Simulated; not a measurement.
# BSiH2 (quartet): PBE, r2SCAN, B97M-V, PBE0, B3LYP over a scan of the distance Si1–B2, cc-pVTZ, part 2 of 3

Gaussian basis; cc-pVTZ, all electrons in the functionals. The steps go on from the part before.

## Step 15: B97M-V, 1.915 Å

Contents of in.yaml:

```yaml
crystal:
  periodic: [false, false, false]
  atoms:
    - {symbol: Si, position_ang: [0.000000, -0.047060, 0.551810]}
    - {symbol: B, position_ang: [0.000000, -0.060513, -1.363344]}
    - {symbol: H, position_ang: [0.000000, 1.171072, 1.447364]}
    - {symbol: H, position_ang: [0.000000, 0.789266, -2.200146]}
basis:
  gaussian: {orbitals: cc-pVTZ}
magnetization: {spin_polarized: true, initial_magnetization: 3}
hamiltonian: {xc: {name: B97M-V}}
```

Started as:

```console
> dft run in.yaml --threads 2 --pin off --events-out ev --progress --plain --max-ram 24576MiB --backend cuda --devices 0, --max-vram 18GiB
```

Log, cut to the lines that bear on the results:

```text
Functional definition: B97M-V
  name "B97M-V"
  cite "Mardirossian & Head-Gordon, J. Chem. Phys. 142, 074111 (2015) doi:10.1063/1.4907719"
  cite "Becke, J. Chem. Phys. 107, 8554 (1997) doi:10.1063/1.475007"
  cite "Vydrov & Van Voorhis, J. Chem. Phys. 133, 244103 (2010) doi:10.1063/1.3521275"
  # Of w^i u^j: cxij and so on, Table III.
[...]
  gx(w, u) = cx00 + cx01*u + cx02*u^2 + (cx10 + cx11*u)*w
[...]
  gos(w, u) = cos00 + cos01*u + cos03*u^3 + cos10*w + cos32*w^3*u^2
[...]
      + integral(e_c_pw_mod_opposite_spin*gos(b97_w_opposite, b97_u_opposite)) + vv10(b, c)
607 factors; their error is unknown
[...]
mean field -8580.19867164 eV, -315.3164853153 hartree, gradient 3.4e-5 eV, S^2 3.754997; 0 other end points of the search recorded, 0 dependent functions left out
reference -8580.19872238 eV, -315.3164871799 hartree; 12, 9 occupied and 80, 83 virtual orbitals, 607 factors
Total energy: -8580.19872238 eV, -315.3164871799 hartree
```

It took 4.4 s on 1 × H100 (card shared with other runs) with 2 threads of AMD EPYC 7R13, shared host; peak host memory 0.81 GiB.

From the report: ⟨S²⟩ of the determinant 3.755 (pure quartet: 3.75).

## Step 16: B97M-V, 2.095 Å

Contents of in.yaml:

```yaml
crystal:
  periodic: [false, false, false]
  atoms:
    - {symbol: Si, position_ang: [0.000000, -0.046695, 0.603750]}
    - {symbol: B, position_ang: [0.000000, -0.061411, -1.491198]}
    - {symbol: H, position_ang: [0.000000, 1.171437, 1.499304]}
    - {symbol: H, position_ang: [0.000000, 0.788368, -2.328000]}
basis:
  gaussian: {orbitals: cc-pVTZ}
magnetization: {spin_polarized: true, initial_magnetization: 3}
hamiltonian: {xc: {name: B97M-V}}
```

Launched as before.

Log, cut to the lines that bear on the results:

```text
Functional definition: B97M-V
  name "B97M-V"
  cite "Mardirossian & Head-Gordon, J. Chem. Phys. 142, 074111 (2015) doi:10.1063/1.4907719"
  cite "Becke, J. Chem. Phys. 107, 8554 (1997) doi:10.1063/1.475007"
  cite "Vydrov & Van Voorhis, J. Chem. Phys. 133, 244103 (2010) doi:10.1063/1.3521275"
  # Of w^i u^j: cxij and so on, Table III.
[...]
  gx(w, u) = cx00 + cx01*u + cx02*u^2 + (cx10 + cx11*u)*w
[...]
  gos(w, u) = cos00 + cos01*u + cos03*u^3 + cos10*w + cos32*w^3*u^2
[...]
      + integral(e_c_pw_mod_opposite_spin*gos(b97_w_opposite, b97_u_opposite)) + vv10(b, c)
607 factors; their error is unknown
[...]
mean field -8579.99548063 eV, -315.3090181835 hartree, gradient 4.7e-5 eV, S^2 3.755033; 0 other end points of the search recorded, 0 dependent functions left out
reference -8579.99553208 eV, -315.3090200740 hartree; 12, 9 occupied and 80, 83 virtual orbitals, 607 factors
Total energy: -8579.99553208 eV, -315.3090200740 hartree
```

Wall time 4 s (1 × H100 (card shared with other runs) with 2 threads of AMD EPYC 7R13, shared host); peak host memory 0.81 GiB.

From the report: ⟨S²⟩ of the determinant 3.755 (pure quartet: 3.75).

## Step 17: B97M-V, 2.698 Å

Contents of in.yaml:

```yaml
crystal:
  periodic: [false, false, false]
  atoms:
    - {symbol: Si, position_ang: [0.000000, -0.045471, 0.777943]}
    - {symbol: B, position_ang: [0.000000, -0.064423, -1.919991]}
    - {symbol: H, position_ang: [0.000000, 1.172661, 1.673497]}
    - {symbol: H, position_ang: [0.000000, 0.785356, -2.756793]}
basis:
  gaussian: {orbitals: cc-pVTZ}
magnetization: {spin_polarized: true, initial_magnetization: 3}
hamiltonian: {xc: {name: B97M-V}}
```

Launched as before.

Log, cut to the lines that bear on the results:

```text
Functional definition: B97M-V
  name "B97M-V"
  cite "Mardirossian & Head-Gordon, J. Chem. Phys. 142, 074111 (2015) doi:10.1063/1.4907719"
  cite "Becke, J. Chem. Phys. 107, 8554 (1997) doi:10.1063/1.475007"
  cite "Vydrov & Van Voorhis, J. Chem. Phys. 133, 244103 (2010) doi:10.1063/1.3521275"
  # Of w^i u^j: cxij and so on, Table III.
[...]
  gx(w, u) = cx00 + cx01*u + cx02*u^2 + (cx10 + cx11*u)*w
[...]
  gos(w, u) = cos00 + cos01*u + cos03*u^3 + cos10*w + cos32*w^3*u^2
[...]
      + integral(e_c_pw_mod_opposite_spin*gos(b97_w_opposite, b97_u_opposite)) + vv10(b, c)
607 factors; their error is unknown
[...]
mean field -8578.34013029 eV, -315.2481851803 hartree, gradient 8.7e-6 eV, S^2 3.758317; 3 other end points of the search recorded, 0 dependent functions left out
reference -8578.34018429 eV, -315.2481871647 hartree; 12, 9 occupied and 80, 83 virtual orbitals, 607 factors
Total energy: -8578.34018429 eV, -315.2481871647 hartree
```

It took 3.8 s on 1 × H100 (card shared with other runs) with 2 threads of AMD EPYC 7R13, shared host; peak host memory 0.82 GiB.

From the report: ⟨S²⟩ of the determinant 3.758 (pure quartet: 3.75).

From 2.095 Å: +1.655 eV.

## Step 18: B97M-V, 3.536 Å

Contents of in.yaml:

```yaml
crystal:
  periodic: [false, false, false]
  atoms:
    - {symbol: Si, position_ang: [0.000000, -0.043771, 1.020022]}
    - {symbol: B, position_ang: [0.000000, -0.068609, -2.515891]}
    - {symbol: H, position_ang: [0.000000, 1.174361, 1.915576]}
    - {symbol: H, position_ang: [0.000000, 0.781170, -3.352693]}
basis:
  gaussian: {orbitals: cc-pVTZ}
magnetization: {spin_polarized: true, initial_magnetization: 3}
hamiltonian: {xc: {name: B97M-V}}
```

Same command.

Log, cut to the lines that bear on the results:

```text
Functional definition: B97M-V
  name "B97M-V"
  cite "Mardirossian & Head-Gordon, J. Chem. Phys. 142, 074111 (2015) doi:10.1063/1.4907719"
  cite "Becke, J. Chem. Phys. 107, 8554 (1997) doi:10.1063/1.475007"
  cite "Vydrov & Van Voorhis, J. Chem. Phys. 133, 244103 (2010) doi:10.1063/1.3521275"
  # Of w^i u^j: cxij and so on, Table III.
[...]
  gx(w, u) = cx00 + cx01*u + cx02*u^2 + (cx10 + cx11*u)*w
[...]
  gos(w, u) = cos00 + cos01*u + cos03*u^3 + cos10*w + cos32*w^3*u^2
[...]
      + integral(e_c_pw_mod_opposite_spin*gos(b97_w_opposite, b97_u_opposite)) + vv10(b, c)
607 factors; their error is unknown
[...]
mean field -8576.91770304 eV, -315.1959119431 hartree, gradient 3.8e-6 eV, S^2 3.762855; 11 other end points of the search recorded, 0 dependent functions left out
reference -8576.91776073 eV, -315.1959140633 hartree; 12, 9 occupied and 80, 83 virtual orbitals, 607 factors
Total energy: -8576.91776073 eV, -315.1959140633 hartree
```

Run time: 8 s. Hardware: 1 × H100 (card shared with other runs) with 2 threads of AMD EPYC 7R13, shared host; peak host memory 0.82 GiB.

From the report: ⟨S²⟩ of the determinant 3.763 (pure quartet: 3.75).

From 2.095 Å: +3.078 eV.

## Step 19: B97M-V, 5.088 Å

Contents of in.yaml:

```yaml
crystal:
  periodic: [false, false, false]
  atoms:
    - {symbol: Si, position_ang: [0.000000, -0.499108, 2.529249]}
    - {symbol: B, position_ang: [0.000000, -0.534848, -2.558625]}
    - {symbol: H, position_ang: [0.000000, 0.719024, 3.424803]}
    - {symbol: H, position_ang: [0.000000, 0.314931, -3.395427]}
basis:
  gaussian: {orbitals: cc-pVTZ}
magnetization: {spin_polarized: true, initial_magnetization: 3}
hamiltonian: {xc: {name: B97M-V}}
```

The command is unchanged.

Log, cut to the lines that bear on the results:

```text
Functional definition: B97M-V
  name "B97M-V"
  cite "Mardirossian & Head-Gordon, J. Chem. Phys. 142, 074111 (2015) doi:10.1063/1.4907719"
  cite "Becke, J. Chem. Phys. 107, 8554 (1997) doi:10.1063/1.475007"
  cite "Vydrov & Van Voorhis, J. Chem. Phys. 133, 244103 (2010) doi:10.1063/1.3521275"
  # Of w^i u^j: cxij and so on, Table III.
[...]
  gx(w, u) = cx00 + cx01*u + cx02*u^2 + (cx10 + cx11*u)*w
[...]
  gos(w, u) = cos00 + cos01*u + cos03*u^3 + cos10*w + cos32*w^3*u^2
[...]
      + integral(e_c_pw_mod_opposite_spin*gos(b97_w_opposite, b97_u_opposite)) + vv10(b, c)
607 factors; their error is unknown
[...]
mean field -8576.45331500 eV, -315.1788459972 hartree, gradient 7.4e-6 eV, S^2 3.756314; 16 other end points of the search recorded, 0 dependent functions left out
reference -8576.45337926 eV, -315.1788483588 hartree; 12, 9 occupied and 80, 83 virtual orbitals, 607 factors
Total energy: -8576.45337926 eV, -315.1788483588 hartree
```

It took 14 s on 1 × H100 (card shared with other runs) with 2 threads of AMD EPYC 7R13, shared host; peak host memory 0.82 GiB.

From the report: ⟨S²⟩ of the determinant 3.756 (pure quartet: 3.75).

From 2.095 Å: +3.542 eV.

## Step 20: PBE0, 1.745 Å

Contents of in.yaml:

```yaml
crystal:
  periodic: [false, false, false]
  atoms:
    - {symbol: Si, position_ang: [0.000000, -0.047405, 0.502643]}
    - {symbol: B, position_ang: [0.000000, -0.059663, -1.242314]}
    - {symbol: H, position_ang: [0.000000, 1.170727, 1.398197]}
    - {symbol: H, position_ang: [0.000000, 0.790116, -2.079116]}
basis:
  gaussian: {orbitals: cc-pVTZ}
magnetization: {spin_polarized: true, initial_magnetization: 3}
hamiltonian: {xc: {name: PBE0}}
output: {orbitals: {seedname: orbitals}}
```

Launched as before.

Log, cut to the lines that bear on the results:

```text
Functional definition: PBE0
  name "PBE0"
  cite "Adamo & Barone, J. Chem. Phys. 110, 6158 (1999) doi:10.1063/1.478522"
  cite "Perdew, Burke & Ernzerhof, Phys. Rev. Lett. 77, 3865 (1996) doi:10.1103/PhysRevLett.77.3865"
  parent pbe
[...]
616 factors; their error is unknown
[...]
mean field -8577.23381432 eV, -315.2075288185 hartree, gradient 2.9e-5 eV, S^2 3.755193; 0 other end points of the search recorded, 0 dependent functions left out
reference -8577.23383954 eV, -315.2075297451 hartree; 12, 9 occupied and 80, 83 virtual orbitals, 616 factors
Total energy: -8577.23383954 eV, -315.2075297451 hartree
```

Run time: 7 s. Hardware: 1 × H100 (card shared with other runs) with 2 threads of AMD EPYC 7R13, shared host; peak host memory 0.78 GiB.

From the report: ⟨S²⟩ of the determinant 3.755 (pure quartet: 3.75).

## Step 21: PBE0, 1.915 Å

Contents of in.yaml:

```yaml
crystal:
  periodic: [false, false, false]
  atoms:
    - {symbol: Si, position_ang: [0.000000, -0.047060, 0.551810]}
    - {symbol: B, position_ang: [0.000000, -0.060513, -1.363344]}
    - {symbol: H, position_ang: [0.000000, 1.171072, 1.447364]}
    - {symbol: H, position_ang: [0.000000, 0.789266, -2.200146]}
basis:
  gaussian: {orbitals: cc-pVTZ}
magnetization: {spin_polarized: true, initial_magnetization: 3}
hamiltonian: {xc: {name: PBE0}}
output: {forces: true, orbitals: {seedname: orbitals}}
```

Launched as before.

Log, cut to the lines that bear on the results:

```text
Functional definition: PBE0
  name "PBE0"
  cite "Adamo & Barone, J. Chem. Phys. 110, 6158 (1999) doi:10.1063/1.478522"
  cite "Perdew, Burke & Ernzerhof, Phys. Rev. Lett. 77, 3865 (1996) doi:10.1103/PhysRevLett.77.3865"
  parent pbe
[...]
616 factors; their error is unknown
[...]
mean field -8577.56727707 eV, -315.2197833485 hartree, gradient 3.5e-5 eV, S^2 3.755273; 0 other end points of the search recorded, 0 dependent functions left out
[...]
Total energy: -8577.56730260 eV, -315.2197842865 hartree
Atom 0 at     0.000000    -0.047060     0.551810 Å, force     0.000000    -0.025405     0.038826 eV/Å
Atom 1 at     0.000000    -0.060513    -1.363344 Å, force    -0.000000    -0.004813    -0.090593 eV/Å
Atom 2 at     0.000000     1.171072     1.447364 Å, force    -0.000000     0.035934     0.033030 eV/Å
Atom 3 at     0.000000     0.789266    -2.200146 Å, force     0.000000    -0.005716     0.018738 eV/Å
Dipole moment:     0.000000     0.071138     0.210949 e Å
```

It took 3.5 s on 1 × H100 (card shared with other runs) with 2 threads of AMD EPYC 7R13, shared host; peak host memory 0.79 GiB.

From the report: ⟨S²⟩ of the determinant 3.755 (pure quartet: 3.75).

## Step 22: PBE0, 2.095 Å

Contents of in.yaml:

```yaml
crystal:
  periodic: [false, false, false]
  atoms:
    - {symbol: Si, position_ang: [0.000000, -0.046695, 0.603750]}
    - {symbol: B, position_ang: [0.000000, -0.061411, -1.491198]}
    - {symbol: H, position_ang: [0.000000, 1.171437, 1.499304]}
    - {symbol: H, position_ang: [0.000000, 0.788368, -2.328000]}
basis:
  gaussian: {orbitals: cc-pVTZ}
magnetization: {spin_polarized: true, initial_magnetization: 3}
hamiltonian: {xc: {name: PBE0}}
output: {orbitals: {seedname: orbitals}}
```

The command is unchanged.

Log, cut to the lines that bear on the results:

```text
Functional definition: PBE0
  name "PBE0"
  cite "Adamo & Barone, J. Chem. Phys. 110, 6158 (1999) doi:10.1063/1.478522"
  cite "Perdew, Burke & Ernzerhof, Phys. Rev. Lett. 77, 3865 (1996) doi:10.1103/PhysRevLett.77.3865"
  parent pbe
[...]
616 factors; their error is unknown
[...]
mean field -8577.36258799 eV, -315.2122611633 hartree, gradient 5.9e-5 eV, S^2 3.755540; 0 other end points of the search recorded, 0 dependent functions left out
reference -8577.36261395 eV, -315.2122621173 hartree; 12, 9 occupied and 80, 83 virtual orbitals, 616 factors
Total energy: -8577.36261395 eV, -315.2122621173 hartree
```

It took 4.5 s on 1 × H100 (card shared with other runs) with 2 threads of AMD EPYC 7R13, shared host; peak host memory 0.78 GiB.

From the report: ⟨S²⟩ of the determinant 3.756 (pure quartet: 3.75).

## Step 23: PBE0, 2.698 Å

Contents of in.yaml:

```yaml
crystal:
  periodic: [false, false, false]
  atoms:
    - {symbol: Si, position_ang: [0.000000, -0.045471, 0.777943]}
    - {symbol: B, position_ang: [0.000000, -0.064423, -1.919991]}
    - {symbol: H, position_ang: [0.000000, 1.172661, 1.673497]}
    - {symbol: H, position_ang: [0.000000, 0.785356, -2.756793]}
basis:
  gaussian: {orbitals: cc-pVTZ}
magnetization: {spin_polarized: true, initial_magnetization: 3}
hamiltonian: {xc: {name: PBE0}}
output: {forces: true, orbitals: {seedname: orbitals}}
```

Launched as before.

Log, cut to the lines that bear on the results:

```text
Functional definition: PBE0
  name "PBE0"
  cite "Adamo & Barone, J. Chem. Phys. 110, 6158 (1999) doi:10.1063/1.478522"
  cite "Perdew, Burke & Ernzerhof, Phys. Rev. Lett. 77, 3865 (1996) doi:10.1103/PhysRevLett.77.3865"
  parent pbe
[...]
616 factors; their error is unknown
[...]
mean field -8575.62666248 eV, -315.1484670776 hartree, gradient 1.3e-5 eV, S^2 3.758835; 2 other end points of the search recorded, 0 dependent functions left out
[...]
Total energy: -8575.62668997 eV, -315.1484680878 hartree
Atom 0 at     0.000000    -0.045471     0.777943 Å, force     0.000000     0.063013    -2.822153 eV/Å
Atom 1 at     0.000000    -0.064423    -1.919991 Å, force    -0.000000    -0.364362     2.730193 eV/Å
Atom 2 at     0.000000     1.172661     1.673497 Å, force    -0.000000     0.021258    -0.032657 eV/Å
Atom 3 at     0.000000     0.785356    -2.756793 Å, force     0.000000     0.280092     0.124617 eV/Å
Dipole moment:    -0.000000     0.095520    -0.052923 e Å
```

It took 4.1 s on 1 × H100 (card shared with other runs) with 2 threads of AMD EPYC 7R13, shared host; peak host memory 0.79 GiB.

From the report: ⟨S²⟩ of the determinant 3.759 (pure quartet: 3.75).

From 2.095 Å: +1.736 eV.

## Step 24: PBE0, 3.536 Å

Contents of in.yaml:

```yaml
crystal:
  periodic: [false, false, false]
  atoms:
    - {symbol: Si, position_ang: [0.000000, -0.043771, 1.020022]}
    - {symbol: B, position_ang: [0.000000, -0.068609, -2.515891]}
    - {symbol: H, position_ang: [0.000000, 1.174361, 1.915576]}
    - {symbol: H, position_ang: [0.000000, 0.781170, -3.352693]}
basis:
  gaussian: {orbitals: cc-pVTZ}
magnetization: {spin_polarized: true, initial_magnetization: 3}
hamiltonian: {xc: {name: PBE0}}
output: {orbitals: {seedname: orbitals}}
```

Same command.

Log, cut to the lines that bear on the results:

```text
Functional definition: PBE0
  name "PBE0"
  cite "Adamo & Barone, J. Chem. Phys. 110, 6158 (1999) doi:10.1063/1.478522"
  cite "Perdew, Burke & Ernzerhof, Phys. Rev. Lett. 77, 3865 (1996) doi:10.1103/PhysRevLett.77.3865"
  parent pbe
[...]
616 factors; their error is unknown
[...]
mean field -8574.12452242 eV, -315.0932644487 hartree, gradient 7.7e-6 eV, S^2 3.785403; 4 other end points of the search recorded, 0 dependent functions left out
reference -8574.12455209 eV, -315.0932655389 hartree; 12, 9 occupied and 80, 83 virtual orbitals, 616 factors
Total energy: -8574.12455209 eV, -315.0932655389 hartree
```

Run time: 2.4 s. Hardware: 1 × H100 (card shared with other runs) with 2 threads of AMD EPYC 7R13, shared host; peak host memory 0.79 GiB.

From the report: ⟨S²⟩ of the determinant 3.785 (pure quartet: 3.75).

From 2.095 Å: +3.238 eV.

## Step 25: PBE0, 5.088 Å

Contents of in.yaml:

```yaml
crystal:
  periodic: [false, false, false]
  atoms:
    - {symbol: Si, position_ang: [0.000000, -0.499108, 2.529249]}
    - {symbol: B, position_ang: [0.000000, -0.534848, -2.558625]}
    - {symbol: H, position_ang: [0.000000, 0.719024, 3.424803]}
    - {symbol: H, position_ang: [0.000000, 0.314931, -3.395427]}
basis:
  gaussian: {orbitals: cc-pVTZ}
magnetization: {spin_polarized: true, initial_magnetization: 3}
hamiltonian: {xc: {name: PBE0}}
output: {orbitals: {seedname: orbitals}}
```

Launched as before.

Log, cut to the lines that bear on the results:

```text
Functional definition: PBE0
  name "PBE0"
  cite "Adamo & Barone, J. Chem. Phys. 110, 6158 (1999) doi:10.1063/1.478522"
  cite "Perdew, Burke & Ernzerhof, Phys. Rev. Lett. 77, 3865 (1996) doi:10.1103/PhysRevLett.77.3865"
  parent pbe
[...]
616 factors; their error is unknown
[...]
mean field -8573.84323504 eV, -315.0829273282 hartree, gradient 5.1e-6 eV, S^2 3.758625; 4 other end points of the search recorded, 0 dependent functions left out
reference -8573.84326860 eV, -315.0829285613 hartree; 12, 9 occupied and 80, 83 virtual orbitals, 616 factors
Total energy: -8573.84326860 eV, -315.0829285613 hartree
```

Wall time 3 s (1 × H100 (card shared with other runs) with 2 threads of AMD EPYC 7R13, shared host); peak host memory 0.78 GiB.

From the report: ⟨S²⟩ of the determinant 3.759 (pure quartet: 3.75).

From 2.095 Å: +3.519 eV.

## Step 26: B3LYP, 1.745 Å

Contents of in.yaml:

```yaml
crystal:
  periodic: [false, false, false]
  atoms:
    - {symbol: Si, position_ang: [0.000000, -0.047405, 0.502643]}
    - {symbol: B, position_ang: [0.000000, -0.059663, -1.242314]}
    - {symbol: H, position_ang: [0.000000, 1.170727, 1.398197]}
    - {symbol: H, position_ang: [0.000000, 0.790116, -2.079116]}
basis:
  gaussian: {orbitals: cc-pVTZ}
magnetization: {spin_polarized: true, initial_magnetization: 3}
hamiltonian: {xc: {name: B3LYP}}
```

The command is unchanged.

Log, cut to the lines that bear on the results:

```text
Functional definition: B3LYP
  name "B3LYP"
  cite "Stephens, Devlin, Chabalowski & Frisch, J. Phys. Chem. 98, 11623 (1994) doi:10.1021/j100096a001"
  cite "Becke, Phys. Rev. A 38, 3098 (1988) doi:10.1103/PhysRevA.38.3098"
  cite "Lee, Yang & Parr, Phys. Rev. B 37, 785 (1988) doi:10.1103/PhysRevB.37.785"
  cite "Vosko, Wilk & Nusair, Can. J. Phys. 58, 1200 (1980) doi:10.1139/p80-159"
[...]
616 factors; their error is unknown
[...]
mean field -8582.20452944 eV, -315.3901992297 hartree, gradient 2.4e-5 eV, S^2 3.753862; 0 other end points of the search recorded, 0 dependent functions left out
reference -8582.20472449 eV, -315.3902063976 hartree; 12, 9 occupied and 80, 83 virtual orbitals, 616 factors
Total energy: -8582.20472449 eV, -315.3902063976 hartree
```

Run time: 4.5 s. Hardware: 1 × H100 (card shared with other runs) with 2 threads of AMD EPYC 7R13, shared host; peak host memory 0.78 GiB.

From the report: ⟨S²⟩ of the determinant 3.754 (pure quartet: 3.75).

## Step 27: B3LYP, 1.915 Å

Contents of in.yaml:

```yaml
crystal:
  periodic: [false, false, false]
  atoms:
    - {symbol: Si, position_ang: [0.000000, -0.047060, 0.551810]}
    - {symbol: B, position_ang: [0.000000, -0.060513, -1.363344]}
    - {symbol: H, position_ang: [0.000000, 1.171072, 1.447364]}
    - {symbol: H, position_ang: [0.000000, 0.789266, -2.200146]}
basis:
  gaussian: {orbitals: cc-pVTZ}
magnetization: {spin_polarized: true, initial_magnetization: 3}
hamiltonian: {xc: {name: B3LYP}}
```

The command is unchanged.

Log, cut to the lines that bear on the results:

```text
Functional definition: B3LYP
  name "B3LYP"
  cite "Stephens, Devlin, Chabalowski & Frisch, J. Phys. Chem. 98, 11623 (1994) doi:10.1021/j100096a001"
  cite "Becke, Phys. Rev. A 38, 3098 (1988) doi:10.1103/PhysRevA.38.3098"
  cite "Lee, Yang & Parr, Phys. Rev. B 37, 785 (1988) doi:10.1103/PhysRevB.37.785"
  cite "Vosko, Wilk & Nusair, Can. J. Phys. 58, 1200 (1980) doi:10.1139/p80-159"
[...]
616 factors; their error is unknown
[...]
mean field -8582.54155303 eV, -315.4025846182 hartree, gradient 2.7e-5 eV, S^2 3.753933; 0 other end points of the search recorded, 0 dependent functions left out
reference -8582.54175092 eV, -315.4025918906 hartree; 12, 9 occupied and 80, 83 virtual orbitals, 616 factors
Total energy: -8582.54175092 eV, -315.4025918906 hartree
```

Wall time 1.9 s (1 × H100 (card shared with other runs) with 2 threads of AMD EPYC 7R13, shared host); peak host memory 0.78 GiB.

From the report: ⟨S²⟩ of the determinant 3.754 (pure quartet: 3.75).

## Step 28: B3LYP, 2.095 Å

Contents of in.yaml:

```yaml
crystal:
  periodic: [false, false, false]
  atoms:
    - {symbol: Si, position_ang: [0.000000, -0.046695, 0.603750]}
    - {symbol: B, position_ang: [0.000000, -0.061411, -1.491198]}
    - {symbol: H, position_ang: [0.000000, 1.171437, 1.499304]}
    - {symbol: H, position_ang: [0.000000, 0.788368, -2.328000]}
basis:
  gaussian: {orbitals: cc-pVTZ}
magnetization: {spin_polarized: true, initial_magnetization: 3}
hamiltonian: {xc: {name: B3LYP}}
```

Launched as before.

Log, cut to the lines that bear on the results:

```text
Functional definition: B3LYP
  name "B3LYP"
  cite "Stephens, Devlin, Chabalowski & Frisch, J. Phys. Chem. 98, 11623 (1994) doi:10.1021/j100096a001"
  cite "Becke, Phys. Rev. A 38, 3098 (1988) doi:10.1103/PhysRevA.38.3098"
  cite "Lee, Yang & Parr, Phys. Rev. B 37, 785 (1988) doi:10.1103/PhysRevB.37.785"
  cite "Vosko, Wilk & Nusair, Can. J. Phys. 58, 1200 (1980) doi:10.1139/p80-159"
[...]
616 factors; their error is unknown
[...]
mean field -8582.35508682 eV, -315.3957321112 hartree, gradient 3.4e-5 eV, S^2 3.754184; 0 other end points of the search recorded, 0 dependent functions left out
reference -8582.35528812 eV, -315.3957395091 hartree; 12, 9 occupied and 80, 83 virtual orbitals, 616 factors
Total energy: -8582.35528812 eV, -315.3957395091 hartree
```

Wall time 4.5 s (1 × H100 (card shared with other runs) with 2 threads of AMD EPYC 7R13, shared host); peak host memory 0.78 GiB.

From the report: ⟨S²⟩ of the determinant 3.754 (pure quartet: 3.75).

[end of part 2 of 3]
